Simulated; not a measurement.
# SiPH₃+ (doublet): one geometry, many settings

What do other methods and options give for SiPH₃+ (doublet) at this geometry, and how long do they take?

Computed with an electronic-structure code, Gaussian basis. Level: the settings change from run to run.

12 further runs of the same task are left out: 3 that didn't finish, 9 set aside as unsound or not needed. Runs told in other sessions of the task aren't counted.

## Step 1: The system

The geometry is a PBE0/def2-TZVP stationary point (not a proven minimum) of the parent state, kept for this charge and spin.

5 atoms, charge 1, spin multiplicity 2.

Atoms are counted from 1 here; the program's logs count them from 0.

Bond lengths: Si1–P2 2.059 Å, Si1–H4 1.496 Å, Si1–H5 1.496 Å, P2–H3 1.543 Å. Angles: P2–Si1–H4 127.0°, P2–Si1–H5 127.0°, H4–Si1–H5 105.1°, Si1–P2–H3 56.5°.

Geometry (Å):

```xyz
5

Si   -0.0282    0.0000    1.0177
P    -0.0215    0.0000   -1.0416
H     1.2627    0.0000   -0.1869
H     0.0919    1.1877    1.9190
H     0.0919   -1.1877    1.9190
```

## Step 2: MRCISD+Q(3,4)/STO-3G

in.yaml

```yaml
crystal:
  periodic: [false, false, false]
  atoms:
    - {symbol: Si, position_ang: [-0.028171, 0.000000, 1.017664]}
    - {symbol: P, position_ang: [-0.021527, 0.000000, -1.041584]}
    - {symbol: H, position_ang: [1.262650, 0.000001, -0.186858]}
    - {symbol: H, position_ang: [0.091917, 1.187655, 1.919027]}
    - {symbol: H, position_ang: [0.091918, -1.187654, 1.919027]}
basis:
  gaussian: {orbitals: STO-3G}
total_charge: 1
magnetization: {spin_polarized: false, initial_magnetization: 1}
hamiltonian: {pseudopotentials: {relativity: none}}
correlation: {method: fic_mrcisd_q, electrons: all, active_space: {window: {electrons: 3, orbitals: 4}, states: [{multiplicity: 2, weights: [1, 1, 0.5]}]}}
scf: {lower_state_search: off}
```

Started as:

```sh
$ dft run in.yaml --threads 1 --pin off --events-out ev --progress --plain --max-ram 2393MiB
```

The log of the run:

```text
Functional definition: HF
  name "HF"
  cite "Fock, Z. Phys. 61, 126 (1930) doi:10.1007/BF01340294"
  parent pbe
  exchange = exact_x
  correlation = 0
these checks for a lower state are left out or cut short: stability, starts, cluster_reference, orbital_swaps, neighbouring_geometries, increment
361 factors; integrals over basis functions are off by at most 2.7e-8 eV
mean field evaluation 1: about -16979.0495 eV, gradient 1.1e1 eV
mean field evaluation 2: about -16979.0541 eV, gradient 1.1e1 eV
mean field evaluation 4: about -16979.6652 eV, gradient 6.6e-1 eV
mean field evaluation 8: about -16979.6679 eV, gradient 1.1e-6 eV
mean field -16979.66792401 eV, -623.9912869750 hartree, gradient 8.3e-6 eV, S^2 0.750000; 0 other end points of the search recorded, 0 dependent functions left out
reference -16979.66792401 eV, -623.9912869750 hartree; 16, 15 occupied and 5, 6 virtual orbitals, 361 factors
state -16979.99920892 eV, -624.0034614711 hartree
state -16975.71386334 eV, -623.8459779257 hartree
state -16975.11152746 eV, -623.8238424904 hartree
contracted CI cycle   1: correlation 0.00000000 eV, 0.0000000000 hartree, residual 1.07e1 eV
contracted CI cycle   2: correlation -2.25230049 eV, -0.0827705162 hartree, residual 2.82e0 eV
contracted CI cycle   3: correlation -2.39715101 eV, -0.0880936748 hartree, residual 5.81e-1 eV
contracted CI cycle   4: correlation -2.40468905 eV, -0.0883706925 hartree, residual 1.58e-1 eV
contracted CI cycle   5: correlation -2.40532609 eV, -0.0883941033 hartree, residual 5.53e-2 eV
contracted CI cycle   6: correlation -2.40539534 eV, -0.0883966483 hartree, residual 1.80e-2 eV
contracted CI cycle   7: correlation -2.40540251 eV, -0.0883969119 hartree, residual 5.35e-3 eV
contracted CI cycle   8: correlation -2.40540317 eV, -0.0883969359 hartree, residual 1.65e-3 eV
state -16979.99920892 eV, -624.0034614711 hartree; corrected -16982.57046032 eV, -624.0979532172 hartree
contracted CI cycle   1: correlation 0.00000000 eV, 0.0000000000 hartree, residual 1.09e1 eV
contracted CI cycle   2: correlation -2.55982955 eV, -0.0940720010 hartree, residual 3.13e0 eV
contracted CI cycle   3: correlation -2.78114297 eV, -0.1022051189 hartree, residual 8.34e-1 eV
contracted CI cycle   4: correlation -2.80047251 eV, -0.1029154667 hartree, residual 3.18e-1 eV
contracted CI cycle   5: correlation -2.80374898 eV, -0.1030358746 hartree, residual 1.31e-1 eV
contracted CI cycle   6: correlation -2.80423004 eV, -0.1030535533 hartree, residual 5.19e-2 eV
contracted CI cycle   7: correlation -2.80430068 eV, -0.1030561492 hartree, residual 1.79e-2 eV
contracted CI cycle   8: correlation -2.80430983 eV, -0.1030564853 hartree, residual 7.27e-3 eV
contracted CI cycle   9: correlation -2.80431153 eV, -0.1030565478 hartree, residual 3.32e-3 eV
contracted CI cycle  10: correlation -2.80431189 eV, -0.1030565610 hartree, residual 1.65e-3 eV
state -16975.71386334 eV, -623.8459779257 hartree; corrected -16978.80725504 eV, -623.9596579738 hartree
contracted CI cycle   1: correlation 0.00000000 eV, 0.0000000000 hartree, residual 1.12e1 eV
contracted CI cycle   2: correlation -2.74646838 eV, -0.1009308514 hartree, residual 3.15e0 eV
contracted CI cycle   3: correlation -2.97246404 eV, -0.1092360386 hartree, residual 8.35e-1 eV
contracted CI cycle   4: correlation -2.99283356 eV, -0.1099846046 hartree, residual 3.30e-1 eV
contracted CI cycle   5: correlation -2.99698438 eV, -0.1101371446 hartree, residual 1.68e-1 eV
contracted CI cycle   6: correlation -2.99796421 eV, -0.1101731528 hartree, residual 8.24e-2 eV
contracted CI cycle   7: correlation -2.99815531 eV, -0.1101801755 hartree, residual 3.29e-2 eV
contracted CI cycle   8: correlation -2.99818411 eV, -0.1101812338 hartree, residual 1.33e-2 eV
contracted CI cycle   9: correlation -2.99818957 eV, -0.1101814345 hartree, residual 5.97e-3 eV
contracted CI cycle  10: correlation -2.99819069 eV, -0.1101814757 hartree, residual 2.94e-3 eV
contracted CI cycle  11: correlation -2.99819090 eV, -0.1101814832 hartree, residual 1.02e-3 eV
state -16975.11152746 eV, -623.8238424904 hartree; corrected -16978.47048841 eV, -623.9472820284 hartree
Total energy: -16980.24518383 eV, -624.0125008821 hartree
Checks for a lower state left out: stability, starts, cluster_reference, orbital_swaps, neighbouring_geometries, increment
```

Wall time 0.93 s (1 thread of Arm Neoverse V1, shared host).

From the report: 12 determinants; active occupations (of the averaged states) 1.71, 0.90, 0.37, 0.02.

## Step 3: CCSD(T) on ROHF/cc-pVDZ

in.yaml

```yaml
crystal:
  periodic: [false, false, false]
  atoms:
    - {symbol: Si, position_ang: [-0.028171, 0.000000, 1.017664]}
    - {symbol: P, position_ang: [-0.021527, 0.000000, -1.041584]}
    - {symbol: H, position_ang: [1.262650, 0.000001, -0.186858]}
    - {symbol: H, position_ang: [0.091917, 1.187655, 1.919027]}
    - {symbol: H, position_ang: [0.091918, -1.187654, 1.919027]}
basis:
  gaussian: {orbitals: cc-pVDZ}
total_charge: 1
magnetization: {spin_polarized: false, initial_magnetization: 1}
hamiltonian: {pseudopotentials: {relativity: scalar}}
correlation: {method: ccsd_t, electrons: outside_noble_gas}
```

Launched as before.

The log of the run:

```text
Functional definition: HF
  name "HF"
  cite "Fock, Z. Phys. 61, 126 (1930) doi:10.1007/BF01340294"
  parent pbe
  exchange = exact_x
  correlation = 0
505 factors; integrals over basis functions are off by at most 1.2e-3 eV
mean field evaluation 1: about -17205.9739 eV, gradient 1.0e1 eV
mean field evaluation 2: about -17205.9794 eV, gradient 1.0e1 eV
mean field evaluation 4: about -17206.9400 eV, gradient 1.4e0 eV
mean field evaluation 8: about -17206.9512 eV, gradient 6.6e-4 eV
mean field evaluation 16: about -17206.9512 eV, gradient 1.7e-6 eV
mean field evaluation 32: about -17204.0478 eV, gradient 4.9e-5 eV
mean field -17206.95120685 eV, -632.3437935611 hartree, gradient 1.7e-6 eV, S^2 0.750000; 1 other end points of the search recorded, 0 dependent functions left out
mean field evaluation 64: about -17205.9917 eV, gradient 8.5e0 eV
determinant -17206.95120685 eV, -632.3437935611 hartree, with singles and doubles -17213.12997083 eV, -632.5708589495 hartree
determinant -17204.04783615 eV, -632.2370966559 hartree, with singles and doubles -17210.38122923 eV, -632.4698445589 hartree
10 core orbitals not correlated: weight in the atoms' cores, before any rotation towards them, 1.000 or more for the frozen orbitals, at most 0.000 for the correlated occupied ones
reference -17206.95120685 eV, -632.3437935611 hartree; 6, 5 occupied and 35, 36 virtual orbitals, 505 factors
second order -5.03202963 eV of doubles, -0.07029397 eV of singles
cycle   1  -6.17892887 eV  change   -1.6e-4 eV  update   5.9e-4
cycle   2  -6.17908535 eV  change   -1.6e-4 eV  update   3.9e-4
cycle   3  -6.17903568 eV  change    5.0e-5 eV  update   1.4e-4
cycle   4  -6.17902563 eV  change    1.0e-5 eV  update   6.4e-5
cycle   5  -6.17909948 eV  change   -7.4e-5 eV  update   1.4e-5
cycle   6  -6.17912012 eV  change   -2.1e-5 eV  update   4.6e-6
cycle   7  -6.17911865 eV  change    1.5e-6 eV  update   1.6e-6
perturbative correction -0.19702111 eV, -0.0072403923 hartree
Total energy: -17213.32734660 eV, -632.5781123753 hartree
Relativity: scalar
```

It took 2.2 s on 1 thread of Arm Neoverse V1, shared host.

From the report: correlation -6.3761 eV; T1 0.020; largest double amplitude 0.04.

## Step 4: MP2 on UHF/cc-pVDZ

Edit in.yaml of step 3 so:

```diff
@@ -11,4 +11,4 @@
 total_charge: 1
-magnetization: {spin_polarized: false, initial_magnetization: 1}
-hamiltonian: {pseudopotentials: {relativity: scalar}}
-correlation: {method: ccsd_t, electrons: outside_noble_gas}
+magnetization: {spin_polarized: true, initial_magnetization: 1}
+hamiltonian: {pseudopotentials: {relativity: none}}
+correlation: {method: mp2, electrons: all}
```

Same command.

The log of the run:

```text
Functional definition: HF
  name "HF"
  cite "Fock, Z. Phys. 61, 126 (1930) doi:10.1007/BF01340294"
  parent pbe
  exchange = exact_x
  correlation = 0
505 factors; integrals over basis functions are off by at most 1.2e-3 eV
mean field evaluation 1: about -17171.3782 eV, gradient 8.5e0 eV
mean field evaluation 2: about -17171.3837 eV, gradient 8.5e0 eV
mean field evaluation 4: about -17172.4364 eV, gradient 1.1e0 eV
mean field evaluation 8: about -17172.4636 eV, gradient 2.5e-3 eV
mean field -17172.46355691 eV, -631.0763958027 hartree, gradient 5.1e-6 eV, S^2 0.767406; 0 other end points of the search recorded, 0 dependent functions left out
reference -17172.46355691 eV, -631.0763958027 hartree; 16, 15 occupied and 35, 36 virtual orbitals, 505 factors
second order -5.34376940 eV of doubles, -0.00000000 eV of singles
Total energy: -17177.80732631 eV, -631.2727757061 hartree
```

It took 0.48 s on 1 thread of Arm Neoverse V1, shared host.

From the report: ⟨S²⟩ of the determinant 0.767 (pure doublet: 0.75).

## Step 5: NEVPT4(SD)(3,2)/STO-3G

Edit in.yaml of step 4 so:

```diff
@@ -9,6 +9,5 @@
 basis:
-  gaussian: {orbitals: cc-pVDZ}
+  gaussian: {orbitals: STO-3G}
 total_charge: 1
-magnetization: {spin_polarized: true, initial_magnetization: 1}
-hamiltonian: {pseudopotentials: {relativity: none}}
-correlation: {method: mp2, electrons: all}
+magnetization: {spin_polarized: false, initial_magnetization: 1}
+correlation: {method: fic_nevpt4_sd, electrons: all, active_space: {window: {electrons: 3, orbitals: 2}}}
```

Same command.

The log of the run:

```text
Functional definition: HF
  name "HF"
  cite "Fock, Z. Phys. 61, 126 (1930) doi:10.1007/BF01340294"
  parent pbe
  exchange = exact_x
  correlation = 0
229 factors; integrals over basis functions are off by at most 5.2e-5 eV
mean field evaluation 1: about -16979.0408 eV, gradient 1.1e1 eV
mean field evaluation 2: about -16979.0543 eV, gradient 1.1e1 eV
mean field evaluation 4: about -16979.6651 eV, gradient 6.6e-1 eV
mean field evaluation 8: about -16979.6679 eV, gradient 3.0e-6 eV
mean field -16979.66786277 eV, -623.9912847246 hartree, gradient 6.5e-6 eV, S^2 0.750000; 0 other end points of the search recorded, 0 dependent functions left out
reference -16979.66786277 eV, -623.9912847246 hartree; 16, 15 occupied and 5, 6 virtual orbitals, 229 factors
state -16979.66786277 eV, -623.9912847246 hartree
state -16979.66786277 eV, -623.9912847246 hartree; corrected -16982.44734021 eV, -624.0934286365 hartree
WARN: 1 active orbitals are nearly empty or full. The corrections depend on them more than the energy does, and are more stable in an active space without them
Total energy: -16982.44734021 eV, -624.0934286365 hartree
```

Run time: 0.33 s. Hardware: 1 thread of Arm Neoverse V1, shared host.

From the report: 1 determinant; active occupations 2.00, 1.00. 

[end of part 1 of 2]
